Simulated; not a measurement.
# CF+ (triplet): one geometry, many settings at distance C1–F2 = 0.972 Å, part 2 of 2

Gaussian basis; the settings change from run to run. The steps go on from the part before.

### Step 6. MP2 on ROHF/6-31G*

The input, in.yaml:

```yaml
crystal:
  periodic: [false, false, false]
  atoms:
    - {symbol: C, position_ang: [0.000000, 0.000000, 0.000000]}
    - {symbol: F, position_ang: [0.000000, 0.000000, 0.972000]}
basis:
  gaussian: {orbitals: "6-31G*"}
total_charge: 1
magnetization: {spin_polarized: false, initial_magnetization: 2}
correlation: {method: mp2, electrons: all}
scf: {lower_state_search: off}
output: {forces: true}
```

The run is started by

```
$ dft run in.yaml --threads 1 --pin off --events-out ev --progress --plain --max-ram 2393MiB
```

Output:

```text
Functional definition: HF
  name "HF"
  cite "Fock, Z. Phys. 61, 126 (1930) doi:10.1007/BF01340294"
  parent pbe
  exchange = exact_x
  correlation = 0
these checks for a lower state are left out or cut short: starts, cluster_reference, orbital_swaps, neighbouring_geometries, increment
270 factors; integrals over basis functions are off by at most 3.2e-4 eV
mean field evaluation 1: about -3712.6264 eV, gradient 4.5e1 eV
mean field evaluation 2: about -3712.6425 eV, gradient 4.5e1 eV
mean field evaluation 4: about -3716.1499 eV, gradient 2.3e0 eV
mean field evaluation 8: about -3716.1735 eV, gradient 1.1e-1 eV
mean field -3716.17355692 eV, -136.5668593039 hartree, gradient 7.3e-6 eV, S^2 2.000000; 0 other end points of the search recorded, 0 dependent functions left out
reference -3716.17355692 eV, -136.5668593039 hartree; 8, 6 occupied and 22, 24 virtual orbitals, 270 factors
second order -5.73845125 eV of doubles, -0.06022762 eV of singles
the calculation of the forces begins
Total energy: -3721.97223579 eV, -136.7799568219 hartree
Atom 0 at     0.000000     0.000000     0.000000 Å, force     0.000000    -0.000000   -48.137267 eV/Å
Atom 1 at     0.000000     0.000000     0.972000 Å, force    -0.000000     0.000000    48.137267 eV/Å
Dipole moment:     0.000000    -0.000000    -0.325599 e Å
Checks for a lower state left out: starts, cluster_reference, orbital_swaps, neighbouring_geometries, increment
```

Run time: 0.18 s. Hardware: 1 thread of Arm Neoverse V1, shared host.

### Step 7. BCCD on ROHF/6-31G

The input, in.yaml:

```yaml
crystal:
  periodic: [false, false, false]
  atoms:
    - {symbol: C, position_ang: [0.000000, 0.000000, 0.000000]}
    - {symbol: F, position_ang: [0.000000, 0.000000, 0.972000]}
basis:
  gaussian: {orbitals: 6-31G}
total_charge: 1
magnetization: {spin_polarized: false, initial_magnetization: 2}
correlation: {method: bccd, electrons: valence}
```

The command is unchanged.

Output:

```text
Functional definition: HF
  name "HF"
  cite "Fock, Z. Phys. 61, 126 (1930) doi:10.1007/BF01340294"
  parent pbe
  exchange = exact_x
  correlation = 0
203 factors; integrals over basis functions are off by at most 1.5e-4 eV
mean field evaluation 1: about -3710.0303 eV, gradient 4.4e1 eV
mean field evaluation 2: about -3710.0558 eV, gradient 4.4e1 eV
mean field evaluation 4: about -3713.6487 eV, gradient 2.3e0 eV
mean field evaluation 8: about -3713.6714 eV, gradient 1.2e-1 eV
mean field evaluation 16: about -3712.0642 eV, gradient 3.1e1 eV
mean field evaluation 32: about -3713.6715 eV, gradient 1.4e-1 eV
mean field -3713.67152679 eV, -136.4749113924 hartree, gradient 1.1e-6 eV, S^2 2.000000; 2 other end points of the search recorded, 0 dependent functions left out
mean field evaluation 64: about -3713.7681 eV, gradient 1.7e-4 eV
2 core orbitals not correlated: weight in the atoms' cores, before any rotation towards them, 1.000 or more for the frozen orbitals, at most 0.000 for the correlated occupied ones
reference -3713.67152679 eV, -136.4749113924 hartree; 6, 4 occupied and 10, 12 virtual orbitals, 203 factors
second order -3.89292989 eV of doubles, -0.04726443 eV of singles
cycle   1  -3.90817775 eV  change    3.4e-2 eV  update   5.8e-2
cycle   2  -4.03390254 eV  change   -1.3e-1 eV  update   2.0e-2
cycle   3  -4.06871962 eV  change   -3.5e-2 eV  update   1.2e-2
cycle   4  -4.06479273 eV  change    3.9e-3 eV  update   2.6e-3
cycle   5  -4.06469725 eV  change    9.5e-5 eV  update   1.2e-3
cycle   6  -4.06582337 eV  change   -1.1e-3 eV  update   4.8e-4
cycle   7  -4.06597506 eV  change   -1.5e-4 eV  update   1.6e-4
cycle   8  -4.06606143 eV  change   -8.6e-5 eV  update   6.3e-5
cycle   9  -4.06609342 eV  change   -3.2e-5 eV  update   2.0e-5
cycle  10  -4.06608747 eV  change    5.9e-6 eV  update   5.7e-6
Total energy: -3717.73761426 eV, -136.6243373510 hartree
```

It took 0.36 s on 1 thread of Arm Neoverse V1, shared host.

From the report: correlation -4.0661 eV; largest double amplitude 0.06.

### Step 8. CCSD on ROHF/def2-SVPD

The input, in.yaml:

```yaml
crystal:
  periodic: [false, false, false]
  atoms:
    - {symbol: C, position_ang: [0.000000, 0.000000, 0.000000]}
    - {symbol: F, position_ang: [0.000000, 0.000000, 0.972000]}
basis:
  gaussian: {orbitals: def2-SVPD}
total_charge: 1
magnetization: {spin_polarized: false, initial_magnetization: 2}
correlation: {method: ccsd, electrons: outside_noble_gas}
scf: {lower_state_search: full}
```

Launched as before.

Output:

```text
Functional definition: HF
  name "HF"
  cite "Fock, Z. Phys. 61, 126 (1930) doi:10.1007/BF01340294"
  parent pbe
  exchange = exact_x
  correlation = 0
425 factors; integrals over basis functions are off by at most 9.6e-4 eV
mean field evaluation 1: about -3709.7843 eV, gradient 4.6e1 eV
mean field evaluation 2: about -3709.7921 eV, gradient 4.6e1 eV
mean field evaluation 4: about -3713.5968 eV, gradient 2.4e0 eV
mean field evaluation 8: about -3713.6198 eV, gradient 1.1e-1 eV
mean field evaluation 16: about -3713.6086 eV, gradient 4.1e-1 eV
mean field evaluation 32: about -3620.2191 eV, gradient 1.1e2 eV
mean field evaluation 64: about -3713.6199 eV, gradient 1.3e-6 eV
mean field evaluation 96: about -3713.6199 eV, gradient 3.7e-4 eV
mean field evaluation 128: about -3713.6199 eV, gradient 5.9e-3 eV
mean field -3713.61987505 eV, -136.4730132261 hartree, gradient 2.1e-6 eV, S^2 2.000000; 8 other end points of the search recorded, 0 dependent functions left out
2 core orbitals not correlated: weight in the atoms' cores, before any rotation towards them, 1.000 or more for the frozen orbitals, at most 0.000 for the correlated occupied ones
reference -3713.61987505 eV, -136.4730132261 hartree; 6, 4 occupied and 35, 37 virtual orbitals, 425 factors
second order -6.19127910 eV of doubles, -0.05772334 eV of singles
cycle   1  -6.32791705 eV  change   -7.8e-2 eV  update   5.6e-2
cycle   2  -6.47687382 eV  change   -1.5e-1 eV  update   1.6e-2
cycle   3  -6.51973946 eV  change   -4.3e-2 eV  update   9.6e-3
cycle   4  -6.51538166 eV  change    4.4e-3 eV  update   1.9e-3
cycle   5  -6.51547947 eV  change   -9.8e-5 eV  update   7.3e-4
cycle   6  -6.51595383 eV  change   -4.7e-4 eV  update   3.2e-4
cycle   7  -6.51597065 eV  change   -1.7e-5 eV  update   1.3e-4
cycle   8  -6.51598051 eV  change   -9.9e-6 eV  update   4.0e-5
cycle   9  -6.51598823 eV  change   -7.7e-6 eV  update   1.2e-5
Total energy: -3720.13586328 eV, -136.7124713768 hartree
```

Wall time 0.94 s (1 thread of Arm Neoverse V1, shared host).

From the report: correlation -6.5160 eV; T1 0.019; largest double amplitude 0.05.

### Step 9. MP2 on ROHF/def2-mTZVP

The input, in.yaml:

```yaml
crystal:
  periodic: [false, false, false]
  atoms:
    - {symbol: C, position_ang: [0.000000, 0.000000, 0.000000]}
    - {symbol: F, position_ang: [0.000000, 0.000000, 0.972000]}
basis:
  gaussian: {orbitals: def2-mTZVP}
total_charge: 1
magnetization: {spin_polarized: false, initial_magnetization: 2}
correlation: {method: mp2, electrons: valence}
```

Same command.

Output:

```text
Functional definition: HF
  name "HF"
  cite "Fock, Z. Phys. 61, 126 (1930) doi:10.1007/BF01340294"
  parent pbe
  exchange = exact_x
  correlation = 0
321 factors; integrals over basis functions are off by at most 4.9e-4 eV
mean field evaluation 1: about -3713.8779 eV, gradient 5.1e1 eV
mean field evaluation 2: about -3713.8907 eV, gradient 5.1e1 eV
mean field evaluation 4: about -3717.7253 eV, gradient 2.7e0 eV
mean field evaluation 8: about -3717.7503 eV, gradient 1.3e-1 eV
mean field evaluation 16: about -3717.7504 eV, gradient 9.7e-2 eV
mean field -3717.75039936 eV, -136.6248071948 hartree, gradient 6.6e-6 eV, S^2 2.000000; 2 other end points of the search recorded, 0 dependent functions left out
mean field evaluation 32: about -3717.8458 eV, gradient 4.7e-4 eV
2 core orbitals not correlated: weight in the atoms' cores, before any rotation towards them, 1.000 or more for the frozen orbitals, at most 0.000 for the correlated occupied ones
reference -3717.75039936 eV, -136.6248071948 hartree; 6, 4 occupied and 30, 32 virtual orbitals, 321 factors
second order -6.17942143 eV of doubles, -0.05782257 eV of singles
Total energy: -3723.98764336 eV, -136.8540216840 hartree
```

It took 0.24 s on 1 thread of Arm Neoverse V1, shared host.

### Step 10. MP2 on UHF/6-31G*

The input, in.yaml:

```yaml
crystal:
  periodic: [false, false, false]
  atoms:
    - {symbol: C, position_ang: [0.000000, 0.000000, 0.000000]}
    - {symbol: F, position_ang: [0.000000, 0.000000, 0.972000]}
basis:
  gaussian: {orbitals: "6-31G*"}
total_charge: 1
magnetization: {spin_polarized: true, initial_magnetization: 2}
correlation: {method: mp2, electrons: all}
```

Same command.

Output:

```text
Functional definition: HF
  name "HF"
  cite "Fock, Z. Phys. 61, 126 (1930) doi:10.1007/BF01340294"
  parent pbe
  exchange = exact_x
  correlation = 0
270 factors; integrals over basis functions are off by at most 3.2e-4 eV
mean field evaluation 1: about -3712.7047 eV, gradient 3.3e1 eV
mean field evaluation 2: about -3712.7224 eV, gradient 3.3e1 eV
mean field evaluation 4: about -3716.1937 eV, gradient 2.6e0 eV
mean field evaluation 8: about -3716.2713 eV, gradient 9.6e-2 eV
mean field evaluation 16: about -3716.2939 eV, gradient 3.7e-1 eV
mean field -3716.27140704 eV, -136.5704552295 hartree, gradient 2.8e-6 eV, S^2 2.008718; 2 other end points of the search recorded, 0 dependent functions left out
reference -3716.27140704 eV, -136.5704552295 hartree; 8, 6 occupied and 22, 24 virtual orbitals, 270 factors
second order -5.70535757 eV of doubles, -0.00000000 eV of singles
Total energy: -3721.97676461 eV, -136.7801232531 hartree
```

It took 0.15 s on 1 thread of Arm Neoverse V1, shared host.

From the report: ⟨S²⟩ of the determinant 2.009 (pure triplet: 2.00).

### Step 11. All runs side by side


```tsv
level	correlated	functions	energy (eV)	from FCI (meV)	time
BCCD(T) on ROHF/STO-3G	all	10	-3666.5986		0.27 s
CCSD on UHF/6-31G	all	18	-3717.8115		0.42 s
CCSDT on ROHF/6-31++G**	outside noble gas	38	-3722.2839		9.5 s
CASSCF(4,3)/6-31G		18	-3713.6718	4174.9	0.18 s
MP2 on ROHF/6-31G*	all	30	-3721.9722		0.18 s
BCCD on ROHF/6-31G	valence	18	-3717.7376	109.1	0.36 s
CCSD on ROHF/def2-SVPD	outside noble gas	43	-3720.1359		0.94 s
MP2 on ROHF/def2-mTZVP	valence	38	-3723.9876		0.24 s
MP2 on UHF/6-31G*	all	30	-3721.9768		0.15 s
```

### Step 12. Outcome

What follows sums up all 2 parts.

```
quantity                           value
    runs                               9
quickest       MP2 on UHF/6-31G*, 0.15 s
 slowest  CCSDT on ROHF/6-31++G**, 9.5 s
```

**Reading.** Total energies in different bases, with other cores or another treatment of relativity can't be set against each other. CCSDT on ROHF/6-31++G** took 64 times as long as MP2 on UHF/6-31G*; the jobs differ in more than the method. Hartree-Fock, CASSCF and CASCI lack dynamic correlation by design.
